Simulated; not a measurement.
System: fcc Au. Method: PBEsol (plane waves, PAW).

Settings: plane-wave cutoff 520 eV, 28×28×28 k mesh, Fermi–Dirac smearing of a width set by the program, scalar-relativistic PAW data made under PBE.

Computed at the level's own relaxed cell.

```
CELL_PARAMETERS angstrom
      0.00000     2.04144     2.04144
      2.04144     0.00000     2.04144
      2.04144     2.04144     0.00000
ATOMIC_POSITIONS crystal
  Au 0.00000 0.00000 0.00000
```

Problem. Give the elastic tensor (Voigt notation, GPa, ions relaxed, in the Cartesian axes of the cell as printed).

Solution. 
```
  195.9   164.2   164.2     0.0     0.0     0.0
  164.2   195.9   164.2     0.0     0.0     0.0
  164.2   164.2   195.9     0.0     0.0     0.0
    0.0     0.0     0.0    39.6     0.0     0.0
    0.0     0.0     0.0     0.0    39.6     0.0
    0.0     0.0     0.0     0.0     0.0    39.6
```

Measured, for comparison: elastic constant C11 202 GPa, elastic constant C12 170 GPa, elastic constant C44 45.4 GPa (0 K, extrapolated to 0 K; zero-point effects included; as tabulated in Malica and Corso (2021), arXiv:2109.00459). Computed (rounded) less measured: elastic constant C11 -3 %, elastic constant C12 -3 %, elastic constant C44 -13 %.

Spin–orbit coupling is not included; it can shift volumes and moduli of such heavy elements.

Static lattice: no zero-point or thermal effects.

The program is a code for electronic structure.
